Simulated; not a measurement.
# C₃H₄N₂: a spread of methods and bases, part 2 of 2

Gaussian basis; the settings change from run to run.

**7. LC-wPBE/ANO-RCC-VTZP**

in.yaml

```yaml
crystal:
  periodic: [false, false, false]
  atoms:
    - {symbol: C, position_ang: [0.513219, -1.615783, -0.644329]}
    - {symbol: N, position_ang: [0.904885, -0.410403, 0.055827]}
    - {symbol: C, position_ang: [0.076452, 0.483641, 0.255561]}
    - {symbol: C, position_ang: [-0.491373, 1.575263, 0.626404]}
    - {symbol: N, position_ang: [-1.324006, 2.470035, 0.825394]}
    - {symbol: H, position_ang: [-0.536745, -1.626777, -0.950194]}
    - {symbol: H, position_ang: [0.720524, -2.468932, 0.006640]}
    - {symbol: H, position_ang: [1.157469, -1.723896, -1.520577]}
    - {symbol: H, position_ang: [-0.931926, 3.270553, 1.328173]}
basis:
  gaussian: {orbitals: ANO-RCC-VTZP}
hamiltonian: {xc: {name: LC-wPBE}}
output: {forces: true}
```

Launch:

```console
dft run in.yaml --threads 2 --pin off --events-out ev --progress --plain --max-ram 4352MiB
```

What it wrote:

```text
Functional definition: LC-wPBE
  name "LC-wPBE"
  cite "Vydrov & Scuseria, J. Chem. Phys. 125, 234109 (2006) doi:10.1063/1.2409292"
  cite "Heyd & Scuseria, J. Chem. Phys. 120, 7274 (2004) doi:10.1063/1.1668634"
  cite "Ernzerhof & Perdew, J. Chem. Phys. 109, 3313 (1998) doi:10.1063/1.476928"
  cite "Perdew, Burke & Ernzerhof, Phys. Rev. Lett. 77, 3865 (1996) doi:10.1103/PhysRevLett.77.3865"
  parent pbe
  parameter omega = 0.4/bohr
  exchange = pbe_x_sr(omega) + exact_x_lr(omega)
  correlation = pbe_c
1319 factors; their error is unknown
490 factors; integrals over basis functions are off by at most 2.5e-5 eV
mean field evaluation 1: about -6150.4133 eV, gradient 4.2e1 eV
mean field evaluation 2: about -6151.3969 eV, gradient 3.7e1 eV
mean field evaluation 4: about -6153.8883 eV, gradient 1.7e0 eV
mean field evaluation 8: about -6153.9028 eV, gradient 1.1e-1 eV
mean field evaluation 16: about -6153.8583 eV, gradient 1.2e-3 eV
mean field -6153.85826708 eV, -226.1501200801 hartree, gradient 6.5e-5 eV, S^2 0.000000; 0 other end points of the search recorded, 0 dependent functions left out
the calculation of the forces begins
reference -6153.85826709 eV, -226.1501200804 hartree; 18, 18 occupied and 188, 188 virtual orbitals, 1319 factors
Total energy: -6153.85826709 eV, -226.1501200804 hartree
Relativity: scalar
Atom 0 at     0.513219    -1.615783    -0.644329 Å, force     0.026801    -0.141264    -0.061384 eV/Å
Atom 1 at     0.904885    -0.410403     0.055827 Å, force    -0.341165     0.346671     0.071588 eV/Å
Atom 2 at     0.076452     0.483641     0.255561 Å, force     0.420859    -0.230017     0.008861 eV/Å
Atom 3 at    -0.491373     1.575263     0.626404 Å, force    -0.402774     0.179617    -0.028268 eV/Å
Atom 4 at    -1.324006     2.470035     0.825394 Å, force     0.384905    -0.132380     0.045468 eV/Å
Atom 5 at    -0.536745    -1.626777    -0.950194 Å, force     0.092730     0.013833     0.033835 eV/Å
Atom 6 at     0.720524    -2.468932     0.006640 Å, force    -0.043650     0.094190    -0.061604 eV/Å
Atom 7 at     1.157469    -1.723896    -1.520577 Å, force    -0.084076     0.023998     0.082235 eV/Å
Atom 8 at    -0.931926     3.270553     1.328173 Å, force    -0.053630    -0.154649    -0.090731 eV/Å
Dipole moment:     0.091358    -0.144173    -0.044252 e Å
```

It took 13 s on 2 threads of Arm Neoverse V1, shared host; peak memory 0.52 GiB.

Largest force 0.492 eV/Å, dipole 0.85 D.

**8. r2SCAN/aug-cc-pVDZ**

This run has multiplicity 3, D3(BJ) with three-body dispersion.

Edit in.yaml of step 7 so:

```diff
@@ -13,4 +13,5 @@
 basis:
-  gaussian: {orbitals: ANO-RCC-VTZP}
-hamiltonian: {xc: {name: LC-wPBE}}
+  gaussian: {orbitals: aug-cc-pVDZ}
+magnetization: {spin_polarized: true, initial_magnetization: 2}
+hamiltonian: {xc: {name: r2SCAN}, dispersion: d3bjatm}
 output: {forces: true}
```

The command is unchanged.

What it wrote:

```text
Functional definition: r2SCAN
  name "r2SCAN"
  cite "Furness, Kaplan, Ning, Perdew & Sun, J. Phys. Chem. Lett. 11, 8208 (2020) doi:10.1021/acs.jpclett.0c02405"
  cite "Furness, Kaplan, Ning, Perdew & Sun, J. Phys. Chem. Lett. 11, 9248 (2020) doi:10.1021/acs.jpclett.0c03077"
  parent r2scan
  parameter k0 = 0.174
  parameter k1 = 0.065
  parameter a1 = 4.9479
  exchange = r2scan_x(k0 = k0, k1 = k1, a1 = a1)
  correlation = r2scan_c
1398 factors; their error is unknown
mean field evaluation 1: about -6139.6854 eV, gradient 4.5e1 eV
mean field evaluation 2: about -6131.9699 eV, gradient 6.1e1 eV
mean field evaluation 4: about -6149.1962 eV, gradient 4.8e0 eV
mean field evaluation 8: about -6149.3052 eV, gradient 1.9e-1 eV
mean field evaluation 16: about -6149.2644 eV, gradient 1.1e-3 eV
mean field -6149.26438863 eV, -225.9812981610 hartree, gradient 6.1e-5 eV, S^2 2.011366; 0 other end points of the search recorded, 0 dependent functions left out
the calculation of the forces begins
reference -6149.26442771 eV, -225.9812995971 hartree; 19, 17 occupied and 132, 134 virtual orbitals, 1398 factors
Total energy: -6149.30690394 eV, -225.9828605698 hartree
Atom 0 at     0.513219    -1.615783    -0.644329 Å, force     0.898498    -0.614761    -0.042933 eV/Å
Atom 1 at     0.904885    -0.410403     0.055827 Å, force    -0.282151    -0.924847    -0.532629 eV/Å
Atom 2 at     0.076452     0.483641     0.255561 Å, force     0.205939     1.101037     0.596396 eV/Å
Atom 3 at    -0.491373     1.575263     0.626404 Å, force     0.063013    -0.982393    -0.461603 eV/Å
Atom 4 at    -1.324006     2.470035     0.825394 Å, force    -0.111973     1.473007     0.687122 eV/Å
Atom 5 at    -0.536745    -1.626777    -0.950194 Å, force    -0.085925     0.111560     0.030203 eV/Å
Atom 6 at     0.720524    -2.468932     0.006640 Å, force    -0.076670    -0.304320     0.066294 eV/Å
Atom 7 at     1.157469    -1.723896    -1.520577 Å, force     0.026796    -0.129145    -0.292468 eV/Å
Atom 8 at    -0.931926     3.270553     1.328173 Å, force    -0.637527     0.269863    -0.050382 eV/Å
Dipole moment:     0.104044    -0.157524    -0.047153 e Å
```

Wall time 9 s (2 threads of Arm Neoverse V1, shared host); peak memory 0.27 GiB.

Largest force 1.629 eV/Å, dipole 0.93 D, ⟨S²⟩ 2.011.

**9. rPW86-PBE/6-31++G****

Options: charge +1, multiplicity 2, a grid of angular degree 11, high accuracy.

Edit in.yaml of step 8 so:

```diff
@@ -13,5 +13,6 @@
 basis:
-  gaussian: {orbitals: aug-cc-pVDZ}
-magnetization: {spin_polarized: true, initial_magnetization: 2}
-hamiltonian: {xc: {name: r2SCAN}, dispersion: d3bjatm}
-output: {forces: true}
+  gaussian: {orbitals: "6-31++G**", final_grid: {core_spheres: 5, valence_spheres: 4, degree: 11}}
+total_charge: 1
+magnetization: {spin_polarized: true, initial_magnetization: 1}
+hamiltonian: {xc: {name: rPW86-PBE}}
+accuracy: high
```

Same command.

What it wrote:

```text
Functional definition: rPW86-PBE
  name "rPW86-PBE"
  cite "Murray, Lee & Langreth, J. Chem. Theory Comput. 5, 2754 (2009) doi:10.1021/ct900365q"
  cite "Perdew, Burke & Ernzerhof, Phys. Rev. Lett. 77, 3865 (1996) doi:10.1103/PhysRevLett.77.3865"
  parent pbe
  exchange = rpw86_x
  correlation = pbe_c
2496 factors; integrals over basis functions are off by at most 5.0e-9 eV
mean field evaluation 1: about -6143.2031 eV, gradient 5.8e1 eV
mean field evaluation 2: about -6109.8641 eV, gradient 9.5e1 eV
mean field evaluation 4: about -6157.7132 eV, gradient 1.6e1 eV
mean field evaluation 8: about -6158.8772 eV, gradient 3.0e-1 eV
mean field evaluation 16: about -6158.9400 eV, gradient 1.5e-3 eV
mean field -6158.93999955 eV, -226.3368703040 hartree, gradient 4.9e-8 eV, S^2 0.751379; 0 other end points of the search recorded, 0 dependent functions left out
reference -6158.94002349 eV, -226.3368711837 hartree; 18, 17 occupied and 101, 102 virtual orbitals, 2496 factors
Total energy: -6158.94002349 eV, -226.3368711837 hartree
```

Wall time 3.8 s (2 threads of Arm Neoverse V1, shared host); peak memory 0.31 GiB.

⟨S²⟩ 0.751.

**10. r2SCAN0/6-31G***

Options: D4 dispersion.

Edit in.yaml of step 9 so:

```diff
@@ -13,6 +13,4 @@
 basis:
-  gaussian: {orbitals: "6-31++G**", final_grid: {core_spheres: 5, valence_spheres: 4, degree: 11}}
-total_charge: 1
-magnetization: {spin_polarized: true, initial_magnetization: 1}
-hamiltonian: {xc: {name: rPW86-PBE}}
-accuracy: high
+  gaussian: {orbitals: "6-31G*"}
+hamiltonian: {xc: {name: r2SCAN0}, dispersion: d4}
+output: {forces: true}
```

The command is unchanged.

What it wrote:

```text
Functional definition: r2SCAN0
  name "r2SCAN0"
  cite "Bursch, Neugebauer, Ehlert & Grimme, J. Chem. Phys. 156, 134105 (2022) doi:10.1063/5.0086040"
  cite "Furness, Kaplan, Ning, Perdew & Sun, J. Phys. Chem. Lett. 11, 8208 (2020) doi:10.1021/acs.jpclett.0c02405"
  cite "Furness, Kaplan, Ning, Perdew & Sun, J. Phys. Chem. Lett. 11, 9248 (2020) doi:10.1021/acs.jpclett.0c03077"
  parent r2scan
  parameter a = 0.25
  parameter k0 = 0.174
  parameter k1 = 0.065
  parameter a1 = 4.9479
  exchange = (1 - a)*r2scan_x(k0 = k0, k1 = k1, a1 = a1) + a*exact_x
  correlation = r2scan_c
836 factors; integrals over basis functions are off by at most 1.1e-3 eV
mean field evaluation 1: about -6144.3777 eV, gradient 4.1e1 eV
mean field evaluation 2: about -6143.6785 eV, gradient 4.6e1 eV
mean field evaluation 4: about -6147.9823 eV, gradient 1.4e0 eV
mean field evaluation 8: about -6148.2939 eV, gradient 2.2e-1 eV
mean field evaluation 16: about -6148.2940 eV, gradient 3.1e-5 eV
mean field -6148.29403670 eV, -225.9456383852 hartree, gradient 5.5e-6 eV, S^2 0.000000; 0 other end points of the search recorded, 0 dependent functions left out
the calculation of the forces begins
reference -6148.29404155 eV, -225.9456385637 hartree; 18, 18 occupied and 65, 65 virtual orbitals, 836 factors
Total energy: -6148.33569547 eV, -225.9471693168 hartree
Atom 0 at     0.513219    -1.615783    -0.644329 Å, force    -0.060118    -0.075069    -0.054066 eV/Å
Atom 1 at     0.904885    -0.410403     0.055827 Å, force     0.314098    -0.162667     0.010241 eV/Å
Atom 2 at     0.076452     0.483641     0.255561 Å, force    -0.262912     0.033158    -0.058079 eV/Å
Atom 3 at    -0.491373     1.575263     0.626404 Å, force     0.265093    -0.004852     0.072489 eV/Å
Atom 4 at    -1.324006     2.470035     0.825394 Å, force    -0.266068     0.224632     0.033748 eV/Å
Atom 5 at    -0.536745    -1.626777    -0.950194 Å, force     0.051596    -0.018075     0.006566 eV/Å
Atom 6 at     0.720524    -2.468932     0.006640 Å, force    -0.018807     0.057130    -0.021671 eV/Å
Atom 7 at     1.157469    -1.723896    -1.520577 Å, force    -0.037127     0.024576     0.045060 eV/Å
Atom 8 at    -0.931926     3.270553     1.328173 Å, force     0.014245    -0.078832    -0.034289 eV/Å
Dipole moment:     0.105332    -0.146528    -0.041401 e Å
```

It took 2.6 s on 2 threads of Arm Neoverse V1, shared host.

Largest force 0.354 eV/Å, dipole 0.89 D.

**11. The runs in one table**

| level | charge | multiplicity | geometry | functions | energy (eV) | time |
| --- | --- | --- | --- | --- | --- | --- |
| SVWN5/def2-TZVPD | 0 | 1 | relaxed, point charge | 221 | -6102.454 | 1.2 s |
| wB97M-V/def2-mTZVPP | 0 | 1 | relaxed | 125 | -6152.657 | 4.5 s |
| RPBE/aug-cc-pVDZ | 1 | 2 | relaxed | 151 | -6147.372 | 3.9 s |
| PBE/aug-cc-pVTZ | 1 | 2 | shaken, point charge | 322 | -6132.722 | 53 s |
| LC-wPBE/def2-mTZVPP | 0 | 3 | relaxed | 125 | -6149.264 | 18 s |
| LC-wPBE/ANO-RCC-VTZP | 0 | 1 | relaxed | 206 | -6153.858 | 13 s |
| r2SCAN/aug-cc-pVDZ | 0 | 3 | relaxed | 151 | -6149.307 | 9 s |
| rPW86-PBE/6-31++G** | 1 | 2 | relaxed | 119 | -6158.940 | 3.8 s |
| r2SCAN0/6-31G* | 0 | 1 | relaxed | 83 | -6148.336 | 2.6 s |

**12. Outcome**

The summary covers parts 1 to 2.

```
                                         quantity                    value
                                             runs                        9
                                         quickest  SVWN5/def2-TZVPD, 1.2 s
                                          slowest    PBE/aug-cc-pVTZ, 53 s
spread of total energies, same state and geometry                   5.5 eV
                  dipole, same state and geometry           0.85 to 0.89 D
```

In words: Run time spans a factor of 42, from SVWN5/def2-TZVPD to PBE/aug-cc-pVTZ. The jobs differ in tasks and options as well as level. The totals spread over 6 eV; they can't be compared across methods or bases. At the PBE0-D4/def2-TZVP geometry and in the same state, runs without warnings or point charges leave forces up to 0.49 eV/Å (LC-wPBE/ANO-RCC-VTZP). At that geometry and state the dipole changes by 5 % between the lowest and highest value.
